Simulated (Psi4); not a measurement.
# SiH2Cl2 (dichlorosilane (DCS)): B3LYP/6-31G(d) (Cartesian functions)

What is the vertical electron affinity of SiH2Cl2 (dichlorosilane (DCS)) at B3LYP/6-31G* (Cartesian functions)? Input form: a Python script.

Program for the calculation: Psi4 1.11.

2 further runs of the same task are left out: 2 set aside as unsound or not needed.

**The experiment to reproduce.**

From NIST CCCBDB, for the gas: dipole moment 1.13 D.

The runs below are set against these values where they give the same quantity.

## 1. The system as given

SiH2Cl2: 5 atoms, total charge 0, spin state singlet. SMILES: `Cl[SiH2]Cl`. The coordinates come from a PBE0-D4/def2-TZVP relaxation.

Bond lengths: Cl1–Si2 2.040 Å, Si2–Cl3 2.040 Å, Si2–H4 1.476 Å, Si2–H5 1.476 Å. Angles: Cl1–Si2–Cl3 110.1°, Cl1–Si2–H4 108.5°, Cl1–Si2–H5 108.5°, Cl3–Si2–H4 108.5°, Cl3–Si2–H5 108.5°, H4–Si2–H5 112.7°.

## 2. A single-point energy at B3LYP/6-31G(d) (Cartesian functions)

File cl2h2si.xyz:

```xyz
5
Cl2H2Si
Cl    -1.036100    -0.393400     1.609300
Si     0.136800    -0.071700    -0.028900
Cl    -0.799200     1.196800    -1.324000
H      0.352000    -1.362200    -0.711200
H      1.396500     0.556600     0.413400
```

File run.py:

```python
import psi4

psi4.set_memory(1600000000)
psi4.set_num_threads(1)
psi4.core.set_output_file('cl2h2si.out', False)

with open('cl2h2si.xyz') as f:
    atoms = ''.join(f.readlines()[2:])
mol = psi4.geometry('0 1\n' + atoms + 'symmetry c1')

psi4.set_options({
    'basis': '6-31G*',
    'puream': False,
    'e_convergence': 1e-09,
    'd_convergence': 1e-08,
    'scf_type': 'pk',
    'dft_radial_points': 99,
    'dft_spherical_points': 590,
})

energy_value, wavefunction = psi4.energy("b3lyp", molecule=mol, return_wfn=True)
psi4.oeprop(wavefunction, "QUADRUPOLE", "MAYER_INDICES", "LOWDIN_CHARGES")
print(f'b3lyp energy: {energy_value:.10f} Eh')
```

Started as:

```sh
$ python run.py
```

cl2h2si.out:

```text
[...]
  Running in c1 symmetry.
[...]
  Nuclear repulsion =  191.963420987880852
[...]
  Multiplicity = 1
[...]
  Nalpha       = 25
  Nbeta        = 25
[...]
    Number of basis functions: 61
[...]
   @RKS iter   1: -1211.14275333336877   -8.25990e-02   4.14038e-03 DIIS/ADIIS
[...]
   @RKS iter   9: -1211.17979722519158   -3.18323e-12   5.57425e-09 DIIS
[...]
    Orbital Energies [Eh]
    ---------------------
    Doubly Occupied:
       1A   -101.553290     2A   -101.553285     3A    -66.215639
       4A     -9.473035     5A     -9.473023     6A     -7.234358
       7A     -7.234344     8A     -7.228206     9A     -7.228187
      10A     -7.227857    11A     -7.227839    12A     -5.361859
      13A     -3.722486    14A     -3.720603    15A     -3.717948
      16A     -0.860293    17A     -0.835097    18A     -0.559954
      19A     -0.422927    20A     -0.419907    21A     -0.419709
      22A     -0.349660    23A     -0.344037    24A     -0.334401
      25A     -0.325528
[...]
  @RKS Final Energy: -1211.17979722519158
   => Energetics <=
    Nuclear Repulsion Energy =            191.9634209878808520
    One-Electron Energy =               -2055.3913278230184005
    Two-Electron Energy =                 715.2641616333565935
    DFT Exchange-Correlation Energy =     -63.0160520234104951
    Empirical Dispersion Energy =           0.0000000000000000
    VV10 Nonlocal Energy =                  0.0000000000000000
    Total Energy =                      -1211.1797972251913507
[...]
 Multipole Moments:
 ------------------------------------------------------------------------------------
     Multipole            Electronic (a.u.)      Nuclear  (a.u.)        Total (a.u.)
 ------------------------------------------------------------------------------------
 L = 1.  Multiply by 2.5417464519 to convert [e a0] to [Debye]
 Dipole X            :         -2.8064569            3.3608640            0.5544070
 Dipole Y            :          1.2600774           -1.5089095           -0.2488322
 Dipole Z            :          0.4565525           -0.5468273           -0.0902748
 Magnitude           :                                                    0.6143567
 L = 2.  Multiply by 1.3450342976 to convert [e a0^2] to [Debye ang]
 Quadrupole XX       :        -86.6095905           58.3587531          -28.2508374
 Quadrupole XY       :          9.1135719           -9.5477863           -0.4342144
[...]
```

Standard output:

```text
b3lyp energy: -1211.1797972252 Eh
```

Wall time 8.7 s (1 thread of Intel Xeon Platinum 8375C at 2.90GHz (Ice Lake), shared host); peak memory 0.64 GiB.

## 3. The doublet anion: energy and forces at UB3LYP/6-31G(d) (Cartesian functions)

cl2h2si.xyz is that of step 2.

File job.py:

```python
import psi4

psi4.set_memory(1600000000)
psi4.set_num_threads(1)
psi4.set_output_file('cl2h2si.out', False)

with open('cl2h2si.xyz') as f:
    atoms = ''.join(f.readlines()[2:])
mol = psi4.geometry('-1 2\n' + atoms + 'symmetry c1')

psi4.set_options({
    'basis': '6-31G*',
    'reference': 'uks',
    'puream': False,
    'e_convergence': 1e-09,
    'd_convergence': 1e-08,
    'scf_type': 'pk',
    'dft_radial_points': 99,
    'dft_spherical_points': 590,
    'maxiter': 200,
})

energy_value, wavefunction = psi4.gradient('B3LYP', molecule=mol, return_wfn=True)
psi4.oeprop(wavefunction, 'LOWDIN_CHARGES', 'WIBERG_LOWDIN_INDICES', 'QUADRUPOLE')
print('gradient / Eh bohr^-1')
print(energy_value.np.round(6))
print(f'energy = {wavefunction.energy():.10f} Eh')
```

Started as:

```sh
$ python job.py
```

cl2h2si.out, shortened:

```text
[...]
  Running in c1 symmetry.
[...]
  Nuclear repulsion =  191.963420987880852
[...]
  Multiplicity = 2
[...]
  Nalpha       = 26
  Nbeta        = 25
[...]
    Number of basis functions: 61
[...]
   @UKS iter   1: -1210.98516252486502    7.49918e-02   6.76299e-03 ADIIS/DIIS
[...]
   @UKS iter  18: -1211.10845799242475    6.48015e-11   7.43903e-09 DIIS
[...]
   @S^2 Observed:                7.517993654E-01
[...]
  @UKS Final Energy: -1211.10845799242475
   => Energetics <=
    Nuclear Repulsion Energy =            191.9634209878808520
    One-Electron Energy =               -2066.6558475836382058
    Two-Electron Energy =                 726.8154199199295817
    DFT Exchange-Correlation Energy =     -63.2314513165970098
    Empirical Dispersion Energy =           0.0000000000000000
    VV10 Nonlocal Energy =                  0.0000000000000000
    Total Energy =                      -1211.1084579924247464
[...]
  -Total Gradient:
     Atom            X                  Y                   Z
    ------   -----------------  -----------------  -----------------
       1        0.029977296843     0.022193604539    -0.065704662685
       2       -0.043376870771     0.019762908309     0.006555998835
       3        0.020424215035    -0.045151999091     0.058074969125
       4       -0.002820802566     0.002870297358     0.001282142686
       5       -0.004207748153     0.000326943656    -0.000207812408
[...]
 Multipole Moments:
 ------------------------------------------------------------------------------------
     Multipole            Electronic (a.u.)      Nuclear  (a.u.)        Total (a.u.)
 ------------------------------------------------------------------------------------
 L = 1.  Multiply by 2.5417464519 to convert [e a0] to [Debye]
 Dipole X            :         -3.6129374            3.3608640           -0.2520734
 Dipole Y            :          1.6220378           -1.5089095            0.1131283
 Dipole Z            :          0.5878362           -0.5468273            0.0410089
 Magnitude           :                                                    0.2793219
 L = 2.  Multiply by 1.3450342976 to convert [e a0^2] to [Debye ang]
 Quadrupole XX       :        -94.8382022           58.3587531          -36.4794491
 Quadrupole XY       :         10.6066259           -9.5477863            1.0588396
[...]
```

The script printed:

```text
gradient / Eh bohr^-1
[[ 0.029977  0.022194 -0.065705]
 [-0.043377  0.019763  0.006556]
 [ 0.020424 -0.045152  0.058075]
 [-0.002821  0.00287   0.001282]
 [-0.004208  0.000327 -0.000208]]
energy = -1211.1084579924 Eh
```

Wall time 20 s (1 thread of Intel Xeon Platinum 8375C at 2.90GHz (Ice Lake), shared host); peak memory 0.64 GiB.

## 4. Outcome

Level: B3LYP/6-31G* (Cartesian functions).

| quantity | value |
| --- | --- |
| singlet SiH2Cl2: total energy | -1211.17980 Eh |
| singlet SiH2Cl2: dipole moment | 1.56 D |
| singlet SiH2Cl2: HOMO energy | -8.86 eV |
| singlet SiH2Cl2: LUMO energy | -0.14 eV |
| singlet SiH2Cl2: HOMO–LUMO gap | 8.72 eV |
| doublet anion: total energy | -1211.10846 Eh |
| doublet anion: HOMO energy (highest over α and β) | 4.01 eV |
| doublet anion: LUMO energy (lowest over α and β) | 5.32 eV |
| doublet anion: ⟨S²⟩ | 0.752 |
| doublet anion: largest force on an atom | 3.926 eV/Å |
| vertical electron affinity (to the doublet anion) | -1.941 eV |

The anion lies 1.94 eV (45 kcal/mol) above the neutral: the electron isn't bound at this level, and such a value depends on the basis. Without diffuse functions anions come out too high. At B3LYP/6-31G*: Experiment gives 1.13 D for the dipole moment (NIST CCCBDB), so the computed value is 0.43 D (38 %) too high. The HOMO (doublet anion) lies at positive energy, 4.01 eV; only total energies tell whether the electron is bound.
